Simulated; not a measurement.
# MgSiH (quartet): the correlation ladder at angle Mg2–Si1–H3 = 137.6°, 6-31G, part 2 of 2

Gaussian basis; 6-31G, core rule «outside noble gas», up to 10 orbitals frozen. The steps go on from the part before.

## (13) CASSCF and MRCISD+Q, 7 electrons in 9 orbitals

in.yaml

```yaml
crystal:
  periodic: [false, false, false]
  atoms:
    - {symbol: Si, position_ang: [-0.418288, 0.000000, 1.025734]}
    - {symbol: Mg, position_ang: [0.478252, 0.000000, -1.285683]}
    - {symbol: H, position_ang: [0.122920, 0.000000, 2.421050]}
basis:
  gaussian: {orbitals: 6-31G}
magnetization: {spin_polarized: false, initial_magnetization: 3}
correlation: {method: fic_mrcisd_q, electrons: outside_noble_gas, active_space: {window: {electrons: 7, orbitals: 9}, shells: [{species: H, l: s, shell: 1}, {species: Mg, l: s, shell: 3}, {species: Mg, l: p, shell: 3}, {species: Si, l: s, shell: 3}, {species: Si, l: p, shell: 3}]}}
```

On the command line:

```sh
$ dft run in.yaml --threads 1 --pin off --events-out ev --progress --plain --max-ram 2393MiB
```

The log of the run, cut to the lines that bear on the results:

```text
Functional definition: HF
  name "HF"
  cite "Fock, Z. Phys. 61, 126 (1930) doi:10.1007/BF01340294"
  parent pbe
[...]
550 factors; integrals over basis functions are off by at most 2.5e-7 eV
[...]
mean field -13306.49613480 eV, -489.0047134870 hartree, gradient 2.5e-6 eV, S^2 3.750000; 0 other end points of the search recorded, 0 dependent functions left out
reference -13306.49613480 eV, -489.0047134870 hartree; 15, 12 occupied and 13, 16 virtual orbitals, 550 factors
state -13307.60532190 eV, -489.0454753608 hartree
contracted CI cycle   1: correlation 0.00000000 eV, 0.0000000000 hartree, residual 3.91e0 eV
contracted CI cycle   2: correlation -0.44673601 eV, -0.0164172456 hartree, residual 9.60e-1 eV
contracted CI cycle   3: correlation -0.47066068 eV, -0.0172964608 hartree, residual 2.57e-1 eV
contracted CI cycle   4: correlation -0.47220263 eV, -0.0173531266 hartree, residual 7.05e-2 eV
contracted CI cycle   5: correlation -0.47231520 eV, -0.0173572635 hartree, residual 1.99e-2 eV
contracted CI cycle   6: correlation -0.47232615 eV, -0.0173576659 hartree, residual 5.94e-3 eV
contracted CI cycle   7: correlation -0.47232714 eV, -0.0173577022 hartree, residual 1.80e-3 eV
contracted CI cycle   8: correlation -0.47232722 eV, -0.0173577052 hartree, residual 5.90e-4 eV
state -13307.60532190 eV, -489.0454753608 hartree; corrected -13308.08619403 eV, -489.0631470858 hartree
Total energy: -13308.08619403 eV, -489.0631470858 hartree
Checks for a lower state left out: starts, orbital_swaps
```

Wall time 4.2 s (1 thread of Arm Neoverse V2, shared host); peak memory 0.31 GiB.

From the report: 2,324 determinants; active occupations 1.97, 1.96, 1.00, 0.99, 0.99, 0.04, 0.02, 0.01, 0.01.

## (14) CASSCF and NEVPT2, 7 electrons in 9 orbitals

in.yaml

```yaml
crystal:
  periodic: [false, false, false]
  atoms:
    - {symbol: Si, position_ang: [-0.418288, 0.000000, 1.025734]}
    - {symbol: Mg, position_ang: [0.478252, 0.000000, -1.285683]}
    - {symbol: H, position_ang: [0.122920, 0.000000, 2.421050]}
basis:
  gaussian: {orbitals: 6-31G}
magnetization: {spin_polarized: false, initial_magnetization: 3}
correlation: {method: sc_nevpt2, electrons: outside_noble_gas, active_space: {window: {electrons: 7, orbitals: 9}, shells: [{species: H, l: s, shell: 1}, {species: Mg, l: s, shell: 3}, {species: Mg, l: p, shell: 3}, {species: Si, l: s, shell: 3}, {species: Si, l: p, shell: 3}]}}
```

Same command.

The log of the run:

```text
Functional definition: HF
  name "HF"
  cite "Fock, Z. Phys. 61, 126 (1930) doi:10.1007/BF01340294"
  parent pbe
  exchange = exact_x
  correlation = 0
550 factors; integrals over basis functions are off by at most 2.5e-7 eV
mean field evaluation 1: about -13305.7146 eV, gradient 5.8e0 eV
mean field evaluation 2: about -13305.7346 eV, gradient 5.8e0 eV
mean field evaluation 4: about -13306.4790 eV, gradient 7.1e-1 eV
mean field evaluation 8: about -13306.4961 eV, gradient 2.5e-3 eV
mean field -13306.49613480 eV, -489.0047134870 hartree, gradient 2.5e-6 eV, S^2 3.750000; 0 other end points of the search recorded, 0 dependent functions left out
reference -13306.49613480 eV, -489.0047134870 hartree; 15, 12 occupied and 13, 16 virtual orbitals, 550 factors
state -13307.60532190 eV, -489.0454753608 hartree
state -13307.60532190 eV, -489.0454753608 hartree; corrected -13307.94596880 eV, -489.0579939037 hartree
Total energy: -13307.94596880 eV, -489.0579939037 hartree
Checks for a lower state left out: starts, orbital_swaps
```

It took 2.6 s on 1 thread of Arm Neoverse V2, shared host.

From the report: 2,324 determinants; active occupations 1.97, 1.96, 1.00, 0.99, 0.99, 0.04, 0.02, 0.01, 0.01.

## (15) Full CI

in.yaml

```yaml
crystal:
  periodic: [false, false, false]
  atoms:
    - {symbol: Si, position_ang: [-0.418288, 0.000000, 1.025734]}
    - {symbol: Mg, position_ang: [0.478252, 0.000000, -1.285683]}
    - {symbol: H, position_ang: [0.122920, 0.000000, 2.421050]}
basis:
  gaussian: {orbitals: 6-31G}
magnetization: {spin_polarized: false, initial_magnetization: 3}
correlation: {method: fci, electrons: outside_noble_gas}
```

Same command.

The log of the run:

```text
Functional definition: HF
  name "HF"
  cite "Fock, Z. Phys. 61, 126 (1930) doi:10.1007/BF01340294"
  parent pbe
  exchange = exact_x
  correlation = 0
550 factors; integrals over basis functions are off by at most 2.5e-7 eV
mean field evaluation 1: about -13305.7146 eV, gradient 5.8e0 eV
mean field evaluation 2: about -13305.7346 eV, gradient 5.8e0 eV
mean field evaluation 4: about -13306.4790 eV, gradient 7.1e-1 eV
mean field evaluation 8: about -13306.4961 eV, gradient 2.5e-3 eV
mean field -13306.49613480 eV, -489.0047134870 hartree, gradient 2.5e-6 eV, S^2 3.750000; 0 other end points of the search recorded, 0 dependent functions left out
mean field evaluation 16: about -13306.3174 eV, gradient 2.5e0 eV
10 core orbitals not correlated: weight in the atoms' cores, before any rotation towards them, 1.000 or more for the frozen orbitals, at most 0.000 for the correlated occupied ones
reference -13306.49613480 eV, -489.0047134870 hartree; 5, 2 occupied and 13, 16 virtual orbitals, 550 factors
state -13308.09768568 eV, -489.0635693961 hartree
Total energy: -13308.09768568 eV, -489.0635693961 hartree
```

It took 8 s on 1 thread of Arm Neoverse V2, shared host.

From the report: 658,896 determinants, symmetry A''.

## (16) How many determinants matter

Natural occupations of the FCI state about the gap (report; correlated orbitals 1 to 10): 1.964, 1.944, 0.995, 0.990, 0.990, 0.039, 0.019, 0.019, 0.015, 0.006. The count of effectively unpaired electrons, Σ n²(2 − n)², is 3.03; a single determinant of this spin has 3.

## (17) Misses and costs

The yardstick is full CI for this spin, exact in this basis with these frozen cores. Rows without a time are mean-field rows or come out of runs for another level: lower rungs of the coupled-cluster runs, CASSCF and MRCISD of the multireference runs, or the Hartree-Fock search. The times of RCCSD(T), UCCSD(T) include forces.

Differences are taken before rounding.

| method | energy from the lowest ROHF (kJ/mol) | from FCI (kJ/mol) | time |
| --- | --- | --- | --- |
| ROHF | 0.0 | +154.5 |  |
| UHF | -9.4 | +145.1 |  |
| RMP2 | -104.4 | +50.2 |  |
| UMP2 | -106.4 | +48.2 |  |
| CISD | -146.6 | +8.0 | 0.81 s |
| RCCSD | -149.8 | +4.7 |  |
| UCCSD | -150.0 | +4.5 |  |
| RCCSD(T) | -153.0 | +1.5 | 0.75 s |
| UCCSD(T) | -153.0 | +1.5 | 0.84 s |
| BCCD(T) | -152.9 | +1.7 | 0.69 s |
| RCCSDT | -154.4 | +0.1 |  |
| UCCSDT | -154.5 | +0.1 |  |
| RCCSDT(Q) | -154.5 | 0.0 | 2.1 s |
| UCCSDT(Q) | -154.6 | 0.0 | 2 s |
| RCCSDTQ | -154.5 | 0.0 | 12 s |
| UCCSDTQ | -154.6 | 0.0 | 12 s |
| CASSCF pair | -45.5 | +109.0 |  |
| NEVPT2 pair | -113.7 | +40.8 | 0.57 s |
| MRCISD pair | -147.7 | +6.8 |  |
| MRCISD+Q pair | -153.1 | +1.5 | 0.66 s |
| CASSCF valence | -107.0 | +47.5 |  |
| NEVPT2 valence | -139.9 | +14.6 | 2.6 s |
| MRCISD valence | -152.6 | +1.9 |  |
| MRCISD+Q valence | -153.4 | +1.1 | 4.2 s |
| FCI | -154.5 | 0 | 8 s |

Among the levels timed on like hardware and quicker than the yardstick, those that no quicker one beats, quickest first: NEVPT2 pair (0.57 s, +40.8 kJ/mol); MRCISD+Q pair (0.66 s, +1.5 kJ/mol); UCCSDT(Q) (2 s, 0.0 kJ/mol); RCCSDT(Q) (2.1 s, 0.0 kJ/mol).

## (18) Outcome

What follows sums up all 2 parts.

| quantity | value |
| --- | --- |
| FCI from the ROHF energy | -1.6017 eV |
| RMP2 from FCI | +50.2 kJ/mol |
| UMP2 from FCI | +48.2 kJ/mol |
| RCCSD from FCI | +4.7 kJ/mol |
| RCCSD(T) from FCI | +1.5 kJ/mol |
| UCCSD(T) from FCI | +1.5 kJ/mol |
| RCCSDT(Q) from FCI | 0.0 kJ/mol |
| UCCSDT(Q) from FCI | 0.0 kJ/mol |
| NEVPT2 pair from FCI | +40.8 kJ/mol |
| MRCISD+Q pair from FCI | +1.5 kJ/mol |
| NEVPT2 valence from FCI | +14.6 kJ/mol |
| levels within 1 kcal/mol (43 meV) | RCCSD(T), UCCSD(T), BCCD(T), RCCSDT, UCCSDT, RCCSDT(Q), UCCSDT(Q), RCCSDTQ, UCCSDTQ, MRCISD+Q pair, MRCISD valence, MRCISD+Q valence |
| T1 diagnostic | 0.033 |
| effectively unpaired electrons | 3.03 |

RCCSD(T) lands +1.5 kJ/mol from the yardstick (1.0 % of the correlation energy). One determinant dominates. Of the multireference levels listed MRCISD+Q valence comes nearest in total energy (+1.1 kJ/mol), which doesn't show that its space is the better one. These misses are within one basis, not against nature; the frozen cores of restricted and unrestricted runs differ, which can shift their rows.

Levels on UHF freeze UHF's core orbitals, full CI those of ROHF, so the U rows can settle a little off it for that reason alone.

With open shells the CI space here admits some higher excitations, so it is larger than plain CISD.

For cost: RCCSDT(Q) gets within 0.0 kJ/mol in 2.1 s, where FCI took 8 s; the quickest level in the cost chart, NEVPT2 pair, takes 0.57 s and misses by 40.8 kJ/mol.
